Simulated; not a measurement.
According to DFT-PBE with PAW potentials, LaPd3 in the Cu3Au type structure (Pm-3m) relaxes to a = 4.231 Å. Pd has 12 nearest neighbours from 2.99 Å (cuboctahedral). Its formation energy from the elements is -0.80 eV/atom, with no fitted shifts.

Electronic character: metallic (no gap). Gap from PBE with spin–orbit coupling: none (metallic).

The bulk modulus is 109 GPa. The relaxed-ion elastic constants in GPa are C11 = 163, C12 = 81.9, C44 = 48.4. The elastic constants imply a Debye temperature near 265 K. The highest mode at Γ lies at 18.1 meV. Bader charges are La +1.41, Pd -0.47 e.

Measured, for comparison: ΔH_f (eV/atom) -0.80 [room temperature; 298 K; as given in Amanda Wang, Ryan Kingsbury, Matthew McDermott et al., Scientific Reports (2021), doi:10.1038/s41598-021-94550-5] against -0.80. The calculation is for a static lattice.

The first step of the workflow began from a Materials Project structure, measured or hypothetical; the Crystallography Open Database files this formula in space group No. 221, but the cells were not matched. Its standing as an ambient phase is unchecked. The cell was relaxed with PBE under the symmetry of its start; of distortions, only those at the zone centre were tested. The run is not spin-polarised. As this level gives no gap, shear constants depend on the k-mesh and smearing (Fermi–Dirac, 0.1 eV here). The references are the lowest solids computed at this level, not always the standard phases. Spin–orbit coupling is left out wherever it is not named.

Potentials: the later of the program's two PAW sets.
